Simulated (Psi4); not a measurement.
# CH2N2 (cyanamide) at TPSSh/def2-TZVP, part 2 of 2

Psi4 1.11. Earlier steps stand in the parts before.

### 3 The distorted shape at the same level

Contents of calc.inp:

```
memory 2.2 GB

molecule {
  0 1
  N      0.515226    -1.521827     1.650041
  C      0.284156    -0.775087     0.800881
  N     -0.007960     0.313840    -0.518670
  H     -0.900000     0.205110    -0.976640
  H      0.243420     1.275350    -0.346570
  symmetry c1
}

set globals {
  basis def2-TZVP
  reference rks
  puream true
  e_convergence 1e-09
  d_convergence 1e-08
  scf_type pk
  dft_radial_points 99
  dft_spherical_points 590
}

gradient('tpssh')
```

The run is started by

```bash
$ psi4 calc.inp calc.out -n 1
```

calc.out:

```text
Psi4 1.11 release

gradient() will perform analytic gradient computation.

   => Loading Basis Set <=

    Name: DEF2-TZVP
    Role: ORBITAL
    Keyword: BASIS

         ---------------------------------------------------------
                                   SCF
                              RKS Reference
                        1 Threads,   2098 MiB Core
         ---------------------------------------------------------

  ==> Geometry <==

    Molecular point group: c1
    Full point group: C1

    Geometry (in Angstrom), charge = 0, multiplicity = 1:

       Center              X                  Y                   Z               Mass
    ------------   -----------------  -----------------  -----------------  -----------------
         N            0.280789635305    -0.933453064476     1.076060809136    14.003074004430
         C            0.049719635305    -0.186713064476     0.226900809136    12.000000000000
         N           -0.242396364695     0.902213935524    -1.092650190864    14.003074004430
         H           -1.134436364695     0.793483935524    -1.550620190864     1.007825032230
         H            0.008983635305     1.863723935524    -0.920550190864     1.007825032230

  Running in c1 symmetry.

  Rotational constants: A =     10.33242  B =      0.25237  C =      0.24777 [cm^-1]
  Rotational constants: A = 309758.29134  B =   7565.76167  C =   7427.81141 [MHz]
  Nuclear repulsion =   53.547370519131960

  Charge       = 0
  Multiplicity = 1
  Electrons    = 22
  Nalpha       = 11
  Nbeta        = 11

  ==> Algorithm <==

  SCF Algorithm Type is PK.
  DIIS enabled.
  MOM disabled.
  Fractional occupation disabled.
  Guess Type is SAD.
  Energy threshold   = 1.00e-09
  Density threshold  = 1.00e-08
  Integral threshold = 1.00e-12

  ==> Primary Basis <==

  Basis Set: DEF2-TZVP
    Blend: DEF2-TZVP
    Number of shells: 41
    Number of basis functions: 105
    Number of Cartesian functions: 120
    Spherical Harmonics?: true
    Max angular momentum: 3

  ==> DFT Potential <==

   => LibXC <=

    Version 7.1.2

   => Composite Functional: TPSSH <=

    TPSSh Hyb-GGA Exchange-Correlation Functional

    Deriv               =              1
    GGA                 =           TRUE
    Meta                =           TRUE

    Exchange Hybrid     =           TRUE
    MP2 Hybrid          =          FALSE

   => Exchange Functionals <=

    0.9000   Tao, Perdew, Staroverov & Scuseria

   => Exact (HF) Exchange <=

    0.1000               HF

   => Correlation Functionals <=

    1.0000   Tao, Perdew, Staroverov & Scuseria

   => LibXC Density Thresholds  <==

    XC_HYB_MGGA_XC_TPSSH:  1.00E-15

   => Molecular Quadrature <=

    Radial Scheme          =       TREUTLER
    Pruning Scheme         =           NONE
    Nuclear Scheme         =       TREUTLER

    Blocking Scheme        =         OCTREE
    BS radius alpha        =              1
    Pruning alpha          =              1
    Radial Points          =             99
    Spherical Points       =            590
    Total Points           =         280511
    Total Blocks           =           2090
    Max Points             =            256
    Max Functions          =            103
    Weights Tolerance      =       1.00E-15

  ==> Integral Setup <==

  Using in-core PK algorithm.
   Calculation information:
      Number of atoms:                   5
      Number of AO shells:              41
      Number of primitives:             72
      Number of atomic orbitals:       120
      Number of basis functions:       105

      Integral cutoff                 1.00e-12
      Number of threads:                 1

  Performing in-core PK
  Using 30974790 doubles for integral storage.
  We computed 343308 shell quartets total.
  Whereas there are 371091 unique shell quartets.

  ==> DiskJK: Disk-Based J/K Matrices <==

    J tasked:                  Yes
    K tasked:                  Yes
    wK tasked:                  No
    Memory [MiB]:              927
    Schwarz Cutoff:          1E-12

  Cached 33.3% of DFT collocation blocks in 0.570 [GiB].

  Minimum eigenvalue in the overlap matrix is 4.5642987689E-04.
  Reciprocal condition number of the overlap matrix is 7.6026642402E-05.
    Using symmetric orthogonalization.

  ==> Pre-Iterations <==

  SCF Guess: Superposition of Atomic Densities via on-the-fly atomic UHF (no occupation information).

   -------------------------
    Irrep   Nso     Nmo
   -------------------------
     A        105     105
   -------------------------
    Total     105     105
   -------------------------

  ==> Iterations <==

                        Total Energy        Delta E     RMS |[F,P]|

   @RKS iter SAD:  -147.94960483426962   -1.47950e+02   0.00000e+00
   @RKS iter   1:  -148.49588327276564   -5.46278e-01   8.03091e-03 ADIIS/DIIS
   @RKS iter   2:  -147.90489715185160    5.90986e-01   1.27997e-02 ADIIS/DIIS
   @RKS iter   3:  -148.68987669235810   -7.84980e-01   4.13807e-03 ADIIS/DIIS
   @RKS iter   4:  -148.77371539562657   -8.38387e-02   1.12238e-03 ADIIS/DIIS
   @RKS iter   5:  -148.77771176180508   -3.99637e-03   5.84988e-04 ADIIS/DIIS
   @RKS iter   6:  -148.77962229098105   -1.91053e-03   6.84867e-05 DIIS
   @RKS iter   7:  -148.77964898999272   -2.66990e-05   1.33926e-05 DIIS
   @RKS iter   8:  -148.77964988332482   -8.93332e-07   1.60404e-06 DIIS
   @RKS iter   9:  -148.77964989503806   -1.17132e-08   2.27232e-07 DIIS
   @RKS iter  10:  -148.77964989526549   -2.27431e-10   7.36050e-08 DIIS
   @RKS iter  11:  -148.77964989529227   -2.67733e-11   1.21969e-08 DIIS
   @RKS iter  12:  -148.77964989529320   -9.37916e-13   9.52513e-10 DIIS
  Energy and wave function converged.

  ==> Post-Iterations <==

   Electrons on quadrature grid:
      Ntotal   =   21.9999999797 ; deviation = -2.031e-08

    Orbital Energies [Eh]
    ---------------------

    Doubly Occupied:

       1A    -14.324948     2A    -14.265719     3A    -10.201210
       4A     -0.902323     5A     -0.864845     6A     -0.519564
       7A     -0.514388     8A     -0.365963     9A     -0.355320
      10A     -0.344033    11A     -0.282910

    Virtual:

      12A     -0.075849    13A      0.007435    14A      0.023960
      15A      0.038397    16A      0.076386    17A      0.138176
      18A      0.232657    19A      0.237166    20A      0.252323
      21A      0.311259    22A      0.353929    23A      0.371424
      24A      0.374176    25A      0.442353    26A      0.465713
      27A      0.478928    28A      0.491856    29A      0.574966
      30A      0.633571    31A      0.635341    32A      0.664328
      33A      0.748813    34A      0.784451    35A      0.789831
      36A      1.109863    37A      1.113462    38A      1.188688
      39A      1.201609    40A      1.221516    41A      1.270583
      42A      1.276352    43A      1.302771    44A      1.390616
      45A      1.400648    46A      1.464117    47A      1.598111
      48A      1.620766    49A      1.658666    50A      1.791268
      51A      1.840330    52A      1.866408    53A      1.925521
      54A      1.955669    55A      2.132343    56A      2.152837
      57A      2.261451    58A      2.332670    59A      2.429266
      60A      2.440923    61A      2.476121    62A      2.511057
      63A      2.653235    64A      2.655023    65A      2.724768
      66A      2.776993    67A      2.899554    68A      2.916894
      69A      2.929152    70A      2.956360    71A      2.980674
      72A      3.129419    73A      3.195006    74A      3.275024
      75A      3.284178    76A      3.367357    77A      3.395941
      78A      3.939543    79A      3.991390    80A      3.991730
      81A      4.168409    82A      4.300068    83A      4.313109
      84A      4.436865    85A      4.470446    86A      4.504609
      87A      4.615172    88A      4.617510    89A      4.654529
      90A      4.682029    91A      4.690076    92A      4.810243
      93A      4.824333    94A      5.080656    95A      5.109190
      96A      5.234809    97A      5.333035    98A      5.534992
      99A      5.633711   100A      5.668047   101A      5.759119
     102A      6.098802   103A     22.363845   104A     31.798666
     105A     32.149834

    Final Occupation by Irrep:
              A
    DOCC [    11 ]
    NA   [    11 ]
    NB   [    11 ]

  @RKS Final Energy:  -148.77964989529320

   => Energetics <=

    Nuclear Repulsion Energy =             53.5473705191319596
    One-Electron Energy =                -306.4853060167779404
    Two-Electron Energy =                 122.0739614776178428
    DFT Exchange-Correlation Energy =     -17.9156758752650731
    Empirical Dispersion Energy =           0.0000000000000000
    VV10 Nonlocal Energy =                  0.0000000000000000
    Total Energy =                       -148.7796498952932041

Computation Completed

Properties will be evaluated at   0.000000,   0.000000,   0.000000 [a0]

Properties computed using the SCF density matrix

 Multipole Moments:

 ------------------------------------------------------------------------------------
     Multipole            Electronic (a.u.)      Nuclear  (a.u.)        Total (a.u.)
 ------------------------------------------------------------------------------------

 L = 1.  Multiply by 2.5417464519 to convert [e a0] to [Debye]
 Dipole X            :          0.4560494           -1.0551891           -0.5991397
 Dipole Y            :         -1.3245717            2.4911420            1.1665703
 Dipole Z            :          1.4223106           -2.3165986           -0.8942880
 Magnitude           :                                                    1.5873266

 ------------------------------------------------------------------------------------

	total time  =         47 seconds =       0.78 minutes

         ------------------------------------------------------------
                                   SCF GRAD
         ------------------------------------------------------------

  ==> Geometry <==

    Molecular point group: c1
    Full point group: C1

    Geometry (in Angstrom), charge = 0, multiplicity = 1:

       Center              X                  Y                   Z               Mass
    ------------   -----------------  -----------------  -----------------  -----------------
         N            0.280789635305    -0.933453064476     1.076060809136    14.003074004430
         C            0.049719635305    -0.186713064476     0.226900809136    12.000000000000
         N           -0.242396364695     0.902213935524    -1.092650190864    14.003074004430
         H           -1.134436364695     0.793483935524    -1.550620190864     1.007825032230
         H            0.008983635305     1.863723935524    -0.920550190864     1.007825032230

  Nuclear repulsion =   53.547370519131960

  ==> Basis Set <==

  Basis Set: DEF2-TZVP
    Blend: DEF2-TZVP
    Number of shells: 41
    Number of basis functions: 105
    Number of Cartesian functions: 120
    Spherical Harmonics?: true
    Max angular momentum: 3

  ==> DirectJKGrad: Integral-Direct SCF Gradients <==

    Gradient:                    1
    J tasked:                  Yes
    K tasked:                  Yes
    wK tasked:                  No
    Integrals threads:           1
    Schwarz Cutoff:          1E-12

  ==> DFT Potential <==

   => LibXC <=

    Version 7.1.2

   => Composite Functional: TPSSH <=

    TPSSh Hyb-GGA Exchange-Correlation Functional

    Deriv               =              1
    GGA                 =           TRUE
    Meta                =           TRUE

    Exchange Hybrid     =           TRUE
    MP2 Hybrid          =          FALSE

   => Exchange Functionals <=

    0.9000   Tao, Perdew, Staroverov & Scuseria

   => Exact (HF) Exchange <=

    0.1000               HF

   => Correlation Functionals <=

    1.0000   Tao, Perdew, Staroverov & Scuseria

   => LibXC Density Thresholds  <==

    XC_HYB_MGGA_XC_TPSSH:  1.00E-15

   => Molecular Quadrature <=

    Radial Scheme          =       TREUTLER
    Pruning Scheme         =           NONE
    Nuclear Scheme         =       TREUTLER

    Blocking Scheme        =         OCTREE
    BS radius alpha        =              1
    Pruning alpha          =              1
    Radial Points          =             99
    Spherical Points       =            590
    Total Points           =         280511
    Total Blocks           =           2090
    Max Points             =            256
    Max Functions          =            103
    Weights Tolerance      =       1.00E-15

  -Total Gradient:
     Atom            X                  Y                   Z
    ------   -----------------  -----------------  -----------------
       1       -0.002777707102     0.004538327405    -0.002666830409
       2        0.031962001497    -0.087474212193     0.090580105850
       3       -0.036565545877     0.072377714846    -0.056601919451
       4        0.007723685621     0.009051404457    -0.013434582044
       5       -0.000342037856     0.001507356516    -0.017878502779

	total time  =         13 seconds =       0.22 minutes

    Psi4 run time: 0:01:00.13
```

Wall time 62 s (1 thread of Intel Xeon Platinum 8259CL at 2.50GHz (Skylake/Cascade Lake), shared host); peak memory 1 GiB.

### 4 What came out

This closing draws on all 2 parts.

At TPSSh/def2-TZVP:

| quantity | value |
| --- | --- |
| first shape: total energy | -148.84806 Eh |
| first shape: dipole moment | 4.64 D |
| first shape: HOMO energy | -7.22 eV |
| first shape: LUMO energy | -0.13 eV |
| first shape: HOMO–LUMO gap | 7.09 eV |
| first shape: largest force on an atom | 0.649 eV/Å |
| distorted shape: total energy | -148.77965 Eh |
| distorted shape: dipole moment | 4.03 D |
| distorted shape: HOMO energy | -7.70 eV |
| distorted shape: LUMO energy | -2.06 eV |
| distorted shape: HOMO–LUMO gap | 5.63 eV |
| distorted shape: largest force on an atom | 6.681 eV/Å |
| energy change with the C2–N3 bond stretched from 1.335 to 1.736 Å | 1.861 eV |

**Reading.** With the C2–N3 bond stretched from 1.335 to 1.736 Å the energy rises by 1.86 eV (43 kcal/mol). The first shape isn't relaxed at this level, so the change isn't measured from a minimum. The largest force (first shape) is 0.65 eV/Å: the shape isn't a stationary point for this species at this level. The measured dipole moment is 4.32 D (NIST CCCBDB); the computed value is 0.32 D (7 %) too high.
